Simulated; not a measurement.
**MgSiH (quartet): one geometry, many settings at scale of all distances = 2.012**

Aim: run MgSiH (quartet) at one geometry under a spread of methods and options, and see what each costs and gives.

The runs use an electronic-structure code, Gaussian basis; the settings change from run to run.

14 further runs of the same task are left out: 10 that didn't finish, 4 set aside as unsound or not needed.

## Step 1: The geometry

The geometry derives from a PBE0/def2-TZVP stationary point (not a proven minimum). All distances are scaled together.

3 atoms, charge 0, spin multiplicity 4.

Atoms are counted from 1 here; the program's logs count them from 0.

No contacts short enough for the rule that draws bonds.

## Step 2: BCCD on UHF/cc-pVDZ

Contents of in.yaml:

```yaml
crystal:
  periodic: [false, false, false]
  atoms:
    - {symbol: Si, position_ang: [0.000000, 0.000000, 0.658997]}
    - {symbol: Mg, position_ang: [0.000000, 0.000000, -4.329153]}
    - {symbol: H, position_ang: [0.000000, 0.000000, 3.670156]}
basis:
  gaussian: {orbitals: cc-pVDZ}
magnetization: {spin_polarized: true, initial_magnetization: 3}
correlation: {method: bccd, electrons: outside_noble_gas}
scf: {lower_state_search: off}
```

Run with:

```console
$ dft run in.yaml --threads 1 --pin off --events-out ev --progress --plain --max-ram 2393MiB
```

Standard output:

```text
Functional definition: HF
  name "HF"
  cite "Fock, Z. Phys. 61, 126 (1930) doi:10.1007/BF01340294"
  parent pbe
  exchange = exact_x
  correlation = 0
these checks for a lower state are left out or cut short: stability, starts, cluster_reference, orbital_swaps, neighbouring_geometries, increment
393 factors; integrals over basis functions are off by at most 4.0e-4 eV
mean field evaluation 1: about -13304.2662 eV, gradient 5.8e0 eV
mean field evaluation 2: about -13304.2788 eV, gradient 5.8e0 eV
mean field evaluation 4: about -13305.2357 eV, gradient 3.2e-1 eV
mean field evaluation 8: about -13305.2389 eV, gradient 3.3e-3 eV
mean field evaluation 16: about -13305.2390 eV, gradient 3.9e-6 eV
mean field -13305.23896952 eV, -488.9585135149 hartree, gradient 3.9e-6 eV, S^2 3.762896; 0 other end points of the search recorded, 0 dependent functions left out
10 core orbitals not correlated: weight in the atoms' cores, before any rotation towards them, 1.000 or more for the frozen orbitals, at most 0.000 for the correlated occupied ones
reference -13305.23896952 eV, -488.9585135149 hartree; 5, 2 occupied and 26, 29 virtual orbitals, 393 factors
second order -1.83080271 eV of doubles, -0.00000000 eV of singles
cycle   1  -2.36334439 eV  change   -5.3e-1 eV  update   8.4e-2
cycle   2  -2.63975915 eV  change   -2.8e-1 eV  update   3.7e-2
cycle   3  -2.65150649 eV  change   -1.2e-2 eV  update   8.4e-3
cycle   4  -2.65440398 eV  change   -2.9e-3 eV  update   2.7e-3
cycle   5  -2.65572091 eV  change   -1.3e-3 eV  update   1.6e-3
cycle   6  -2.65452316 eV  change    1.2e-3 eV  update   1.0e-3
cycle   7  -2.65525554 eV  change   -7.3e-4 eV  update   5.3e-4
cycle   8  -2.65550756 eV  change   -2.5e-4 eV  update   2.9e-4
cycle   9  -2.65509020 eV  change    4.2e-4 eV  update   1.7e-4
cycle  10  -2.65527969 eV  change   -1.9e-4 eV  update   8.4e-5
cycle  11  -2.65527211 eV  change    7.6e-6 eV  update   4.3e-5
cycle  12  -2.65530226 eV  change   -3.0e-5 eV  update   2.1e-5
cycle  13  -2.65529374 eV  change    8.5e-6 eV  update   9.2e-6
cycle  14  -2.65529175 eV  change    2.0e-6 eV  update   4.2e-6
Total energy: -13307.89426127 eV, -489.0560936868 hartree
Checks for a lower state left out: stability, starts, cluster_reference, orbital_swaps, neighbouring_geometries, increment
```

It took 0.66 s on 1 thread of Arm Neoverse V1, shared host.

From the report: ⟨S²⟩ of the determinant 3.763 (pure quartet: 3.75); correlation -2.6553 eV; largest double amplitude 0.11.

## Step 3: MRCISD+Q(3,8)/6-31G

Contents of in.yaml:

```yaml
crystal:
  periodic: [false, false, false]
  atoms:
    - {symbol: Si, position_ang: [0.000000, 0.000000, 0.658997]}
    - {symbol: Mg, position_ang: [0.000000, 0.000000, -4.329153]}
    - {symbol: H, position_ang: [0.000000, 0.000000, 3.670156]}
basis:
  gaussian: {orbitals: 6-31G}
magnetization: {spin_polarized: false, initial_magnetization: 3}
correlation: {method: fic_mrcisd_q, electrons: outside_noble_gas, active_space: {window: {electrons: 3, orbitals: 8}, states: [{multiplicity: 4, weights: [0.5, 1, 1]}]}}
scf: {lower_state_search: light}
```

The command is unchanged.

Standard output:

```text
Functional definition: HF
  name "HF"
  cite "Fock, Z. Phys. 61, 126 (1930) doi:10.1007/BF01340294"
  parent pbe
  exchange = exact_x
  correlation = 0
534 factors; integrals over basis functions are off by at most 7.9e-8 eV
mean field evaluation 1: about -13303.1828 eV, gradient 6.2e0 eV
mean field evaluation 2: about -13303.1836 eV, gradient 6.2e0 eV
mean field evaluation 4: about -13304.0285 eV, gradient 3.2e0 eV
mean field evaluation 8: about -13304.2562 eV, gradient 7.7e-1 eV
mean field evaluation 16: about -13304.2660 eV, gradient 1.4e-6 eV
mean field evaluation 32: about -13304.2652 eV, gradient 1.1e-1 eV
mean field -13304.26598887 eV, -488.9227571358 hartree, gradient 1.4e-6 eV, S^2 3.750000; 7 other end points of the search recorded, 0 dependent functions left out
reference -13304.26598887 eV, -488.9227571358 hartree; 15, 12 occupied and 13, 16 virtual orbitals, 534 factors
state -13304.29926430 eV, -488.9239799850 hartree
state -13304.05816956 eV, -488.9151199169 hartree
state -13304.05816956 eV, -488.9151199169 hartree
contracted CI cycle   1: correlation 0.00000000 eV, 0.0000000000 hartree, residual 5.10e0 eV
contracted CI cycle   2: correlation -1.33949445 eV, -0.0492255131 hartree, residual 1.49e0 eV
contracted CI cycle   3: correlation -1.43094148 eV, -0.0525861293 hartree, residual 4.48e-1 eV
contracted CI cycle   4: correlation -1.43906169 eV, -0.0528845415 hartree, residual 1.46e-1 eV
contracted CI cycle   5: correlation -1.43997135 eV, -0.0529179711 hartree, residual 6.35e-2 eV
contracted CI cycle   6: correlation -1.44011941 eV, -0.0529234122 hartree, residual 2.19e-2 eV
contracted CI cycle   7: correlation -1.44014576 eV, -0.0529243806 hartree, residual 1.23e-2 eV
contracted CI cycle   8: correlation -1.44015305 eV, -0.0529246486 hartree, residual 5.39e-3 eV
contracted CI cycle   9: correlation -1.44015432 eV, -0.0529246950 hartree, residual 2.27e-3 eV
contracted CI cycle  10: correlation -1.44015451 eV, -0.0529247021 hartree, residual 9.22e-4 eV
contracted CI cycle  11: correlation -1.44015454 eV, -0.0529247033 hartree, residual 3.71e-4 eV
state -13304.29926430 eV, -488.9239799850 hartree; corrected -13305.88370283 eV, -488.9822070271 hartree
contracted CI cycle   1: correlation 0.00000000 eV, 0.0000000000 hartree, residual 5.08e0 eV
contracted CI cycle   2: correlation -1.33568901 eV, -0.0490856656 hartree, residual 1.50e0 eV
contracted CI cycle   3: correlation -1.42610980 eV, -0.0524085684 hartree, residual 4.51e-1 eV
contracted CI cycle   4: correlation -1.43392674 eV, -0.0526958358 hartree, residual 1.36e-1 eV
contracted CI cycle   5: correlation -1.43466963 eV, -0.0527231365 hartree, residual 5.42e-2 eV
contracted CI cycle   6: correlation -1.43476840 eV, -0.0527267663 hartree, residual 1.55e-2 eV
contracted CI cycle   7: correlation -1.43477688 eV, -0.0527270780 hartree, residual 5.52e-3 eV
contracted CI cycle   8: correlation -1.43477805 eV, -0.0527271210 hartree, residual 2.23e-3 eV
contracted CI cycle   9: correlation -1.43477825 eV, -0.0527271280 hartree, residual 9.64e-4 eV
contracted CI cycle   1: correlation 0.00000000 eV, 0.0000000000 hartree, residual 5.08e0 eV
contracted CI cycle   2: correlation -1.33568901 eV, -0.0490856656 hartree, residual 1.50e0 eV
contracted CI cycle   3: correlation -1.42610980 eV, -0.0524085684 hartree, residual 4.51e-1 eV
contracted CI cycle   4: correlation -1.43392674 eV, -0.0526958358 hartree, residual 1.36e-1 eV
contracted CI cycle   5: correlation -1.43466963 eV, -0.0527231365 hartree, residual 5.42e-2 eV
contracted CI cycle   6: correlation -1.43476840 eV, -0.0527267663 hartree, residual 1.55e-2 eV
contracted CI cycle   7: correlation -1.43477688 eV, -0.0527270780 hartree, residual 5.52e-3 eV
contracted CI cycle   8: correlation -1.43477805 eV, -0.0527271210 hartree, residual 2.23e-3 eV
contracted CI cycle   9: correlation -1.43477825 eV, -0.0527271280 hartree, residual 9.64e-4 eV
state -13304.05816956 eV, -488.9151199169 hartree; corrected -13305.63498947 eV, -488.9730669797 hartree
state -13304.05816956 eV, -488.9151199169 hartree; corrected -13305.63498947 eV, -488.9730669797 hartree
WARN: 1 active orbitals are nearly empty or full. The corrections depend on them more than the energy does, and are more stable in an active space without them
Total energy: -13305.68473214 eV, -488.9748949891 hartree
```

Wall time 3.9 s (1 thread of Arm Neoverse V1, shared host).

From the report: 16 determinants; active occupations (of the averaged states) 1.00, 0.80, 0.60, 0.60, 0.00, 0.00, 0.00, 0.00. The report marks this result as in doubt.

## Step 4: CASSCF(7,5)/6-31G

Contents of in.yaml:

```yaml
crystal:
  periodic: [false, false, false]
  atoms:
    - {symbol: Si, position_ang: [0.000000, 0.000000, 0.658997]}
    - {symbol: Mg, position_ang: [0.000000, 0.000000, -4.329153]}
    - {symbol: H, position_ang: [0.000000, 0.000000, 3.670156]}
basis:
  gaussian: {orbitals: 6-31G}
magnetization: {spin_polarized: false, initial_magnetization: 3}
correlation: {active_space: {window: {electrons: 7, orbitals: 5}}}
scf: {lower_state_search: off}
```

Launched as before.

Standard output:

```text
Functional definition: HF
  name "HF"
  cite "Fock, Z. Phys. 61, 126 (1930) doi:10.1007/BF01340294"
  parent pbe
  exchange = exact_x
  correlation = 0
these checks for a lower state are left out or cut short: stability, starts, cluster_reference, orbital_swaps, neighbouring_geometries, increment
307 factors; integrals over basis functions are off by at most 1.3e-4 eV
mean field evaluation 1: about -13303.1828 eV, gradient 6.2e0 eV
mean field evaluation 2: about -13303.1835 eV, gradient 6.2e0 eV
mean field evaluation 4: about -13304.0283 eV, gradient 3.2e0 eV
mean field evaluation 8: about -13304.2560 eV, gradient 7.7e-1 eV
mean field evaluation 16: about -13304.2660 eV, gradient 1.2e-6 eV
mean field -13304.26595903 eV, -488.9227560391 hartree, gradient 1.3e-6 eV, S^2 3.750000; 0 other end points of the search recorded, 0 dependent functions left out
reference -13304.26595903 eV, -488.9227560391 hartree; 15, 12 occupied and 13, 16 virtual orbitals, 307 factors
state -13304.26595903 eV, -488.9227560391 hartree
Total energy: -13304.26595903 eV, -488.9227560391 hartree
Checks for a lower state left out: stability, starts, cluster_reference, orbital_swaps, neighbouring_geometries, increment
```

It took 0.18 s on 1 thread of Arm Neoverse V1, shared host.

From the report: 10 determinants; active occupations 2.00, 2.00, 1.00, 1.00, 1.00. With so small a space the active step adds no correlation: the energy is the mean field's.

## Step 5: BCCD on UHF/6-31G

Contents of in.yaml:

```yaml
crystal:
  periodic: [false, false, false]
  atoms:
    - {symbol: Si, position_ang: [0.000000, 0.000000, 0.658997]}
    - {symbol: Mg, position_ang: [0.000000, 0.000000, -4.329153]}
    - {symbol: H, position_ang: [0.000000, 0.000000, 3.670156]}
basis:
  gaussian: {orbitals: 6-31G}
magnetization: {spin_polarized: true, initial_magnetization: 3}
correlation: {method: bccd, electrons: valence}
```

The command is unchanged.

Standard output:

```text
Functional definition: HF
  name "HF"
  cite "Fock, Z. Phys. 61, 126 (1930) doi:10.1007/BF01340294"
  parent pbe
  exchange = exact_x
  correlation = 0
307 factors; integrals over basis functions are off by at most 1.3e-4 eV
mean field evaluation 1: about -13303.5229 eV, gradient 5.3e0 eV
mean field evaluation 2: about -13303.5242 eV, gradient 5.3e0 eV
mean field evaluation 4: about -13304.2691 eV, gradient 2.5e-1 eV
mean field evaluation 8: about -13304.2713 eV, gradient 6.3e-3 eV
mean field evaluation 16: about -13304.2690 eV, gradient 2.5e-1 eV
mean field evaluation 32: about -13304.2713 eV, gradient 6.2e-6 eV
mean field evaluation 64: about -13304.2711 eV, gradient 2.7e-2 eV
mean field evaluation 96: about -13304.0259 eV, gradient 5.0e-2 eV
mean field evaluation 128: about -13301.9194 eV, gradient 1.2e0 eV
mean field evaluation 160: about -13301.4335 eV, gradient 2.5e-1 eV
mean field evaluation 192: about -13301.2642 eV, gradient 1.7e-1 eV
mean field evaluation 224: about -13301.0529 eV, gradient 4.9e-4 eV
mean field evaluation 256: about -13299.7836 eV, gradient 4.4e0 eV
mean field evaluation 288: about -13300.8978 eV, gradient 8.9e-1 eV
mean field evaluation 320: about -13301.6186 eV, gradient 1.3e-1 eV
mean field -13304.27131823 eV, -488.9229529861 hartree, gradient 2.0e-6 eV, S^2 3.752178; 25 other end points of the search recorded, 0 dependent functions left out
determinant -13304.27131823 eV, -488.9229529861 hartree, with singles and doubles -13305.87889974 eV, -488.9820305166 hartree
determinant -13304.02522404 eV, -488.9139091914 hartree, with singles and doubles -13305.63123751 eV, -488.9729290979 hartree
determinant -13302.00694762 eV, -488.8397389007 hartree, with singles and doubles -13303.05724119 eV, -488.8783364777 hartree
determinant -13302.00001000 eV, -488.8394839480 hartree, with singles and doubles -13302.96773203 eV, -488.8750470765 hartree
determinant -13301.98384750 eV, -488.8388899872 hartree, with singles and doubles -13303.12353450 eV, -488.8807727120 hartree
determinant -13301.94645428 eV, -488.8375158116 hartree, with singles and doubles -13303.06860151 eV, -488.8787539616 hartree
determinant -13301.83152965 eV, -488.8332924095 hartree, with singles and doubles -13303.04798189 eV, -488.8779962046 hartree
determinant -13301.82380607 eV, -488.8330085729 hartree, with singles and doubles -13303.09026875 eV, -488.8795502180 hartree
determinant -13301.65932342 eV, -488.8269639473 hartree, with singles and doubles -13302.65658784 eV, -488.8636127386 hartree
determinant -13301.48862632 eV, -488.8206909444 hartree, with singles and doubles -13302.11444931 eV, -488.8436895151 hartree
determinant -13301.44710462 eV, -488.8191650500 hartree, with singles and doubles -13303.05425825 eV, -488.8782268566 hartree
determinant -13301.40576854 eV, -488.8176459772 hartree, with singles and doubles -13303.43245749 eV, -488.8921254223 hartree
determinant -13301.26304516 eV, -488.8124009899 hartree, with singles and doubles -13303.13533610 eV, -488.8812064125 hartree
determinant -13301.06910481 eV, -488.8052738132 hartree, with singles and doubles -13303.12359117 eV, -488.8807747946 hartree
determinant -13301.05286463 eV, -488.8046769977 hartree, with singles and doubles -13303.14385695 eV, -488.8815195480 hartree
determinant -13304.27131823 eV, -488.9229529861 hartree, with singles and doubles -13305.87877497 eV, -488.9820259317 hartree
determinant -13304.02522404 eV, -488.9139091914 hartree, with singles and doubles -13305.63095098 eV, -488.9729185678 hartree
6 core orbitals not correlated: weight in the atoms' cores, before any rotation towards them, 1.000 or more for the frozen orbitals, at most 0.000 for the correlated occupied ones
reference -13304.27131823 eV, -488.9229529861 hartree; 9, 6 occupied and 13, 16 virtual orbitals, 307 factors
second order -0.98482408 eV of doubles, -0.00000000 eV of singles
cycle   1  -1.60776823 eV  change   -3.1e-4 eV  update   1.5e-3
cycle   2  -1.60742659 eV  change    3.4e-4 eV  update   6.8e-4
cycle   3  -1.60712764 eV  change    3.0e-4 eV  update   4.2e-4
cycle   4  -1.60719904 eV  change   -7.1e-5 eV  update   1.3e-4
cycle   5  -1.60725269 eV  change   -5.4e-5 eV  update   4.4e-5
cycle   6  -1.60726505 eV  change   -1.2e-5 eV  update   1.5e-5
Total energy: -13305.87858329 eV, -488.9820188874 hartree
```

It took 2.7 s on 1 thread of Arm Neoverse V1, shared host.

From the report: ⟨S²⟩ of the determinant 3.752 (pure quartet: 3.75); correlation -1.6073 eV; largest double amplitude 0.11.

## Step 6: CCSD(T) on UHF/pcseg-2

Changes to in.yaml since step 5:

```diff
@@ -7,4 +7,5 @@
 basis:
-  gaussian: {orbitals: 6-31G}
+  gaussian: {orbitals: pcseg-2, fitting: {mean_field: def2-universal-jkfit}}
 magnetization: {spin_polarized: true, initial_magnetization: 3}
-correlation: {method: bccd, electrons: valence}
+correlation: {method: ccsd_t, electrons: outside_noble_gas, diis_vectors: 12}
+scf: {lower_state_search: off}
```

Launched as before.

Standard output:

```text
Functional definition: HF
  name "HF"
  cite "Fock, Z. Phys. 61, 126 (1930) doi:10.1007/BF01340294"
  parent pbe
  exchange = exact_x
  correlation = 0
these checks for a lower state are left out or cut short: stability, starts, cluster_reference, orbital_swaps, neighbouring_geometries, increment
258 factors; integrals over basis functions are off by at most 1.6e0 eV
mean field evaluation 1: about -13302.4777 eV, gradient 6.2e0 eV
mean field evaluation 2: about -13304.3435 eV, gradient 4.8e0 eV
mean field evaluation 4: about -13305.0728 eV, gradient 5.2e-1 eV
mean field evaluation 8: about -13305.0817 eV, gradient 1.9e-6 eV
mean field -13305.08172467 eV, -488.9527348732 hartree, gradient 1.9e-6 eV, S^2 3.760644; 0 other end points of the search recorded, 0 dependent functions left out
10 core orbitals not correlated: weight in the atoms' cores, before any rotation towards them, 1.000 or more for the frozen orbitals, at most 0.000 for the correlated occupied ones
reference -13305.08172467 eV, -488.9527348732 hartree; 5, 2 occupied and 52, 55 virtual orbitals, 258 factors
second order -1.93856064 eV of doubles, -0.00000000 eV of singles
cycle   1  -2.41689157 eV  change   -4.8e-1 eV  update   8.3e-2
cycle   2  -2.68905839 eV  change   -2.7e-1 eV  update   3.7e-2
cycle   3  -2.69697682 eV  change   -7.9e-3 eV  update   6.5e-3
cycle   4  -2.69890954 eV  change   -1.9e-3 eV  update   2.6e-3
cycle   5  -2.70024044 eV  change   -1.3e-3 eV  update   1.5e-3
cycle   6  -2.69978753 eV  change    4.5e-4 eV  update   8.9e-4
cycle   7  -2.69997138 eV  change   -1.8e-4 eV  update   5.5e-4
cycle   8  -2.70033674 eV  change   -3.7e-4 eV  update   3.3e-4
cycle   9  -2.70003338 eV  change    3.0e-4 eV  update   1.7e-4
cycle  10  -2.70010357 eV  change   -7.0e-5 eV  update   6.4e-5
cycle  11  -2.70016127 eV  change   -5.8e-5 eV  update   2.9e-5
cycle  12  -2.70015120 eV  change    1.0e-5 eV  update   1.2e-5
cycle  13  -2.70014635 eV  change    4.9e-6 eV  update   6.5e-6
perturbative correction -0.04883189 eV, -0.0017945389 hartree
Total energy: -13307.83070290 eV, -489.0537579601 hartree
Checks for a lower state left out: stability, starts, cluster_reference, orbital_swaps, neighbouring_geometries, increment
```

Wall time 0.96 s (1 thread of Arm Neoverse V1, shared host).

From the report: ⟨S²⟩ of the determinant 3.761 (pure quartet: 3.75); correlation -2.7490 eV; T1 0.012; largest double amplitude 0.10.

[end of part 1 of 2]
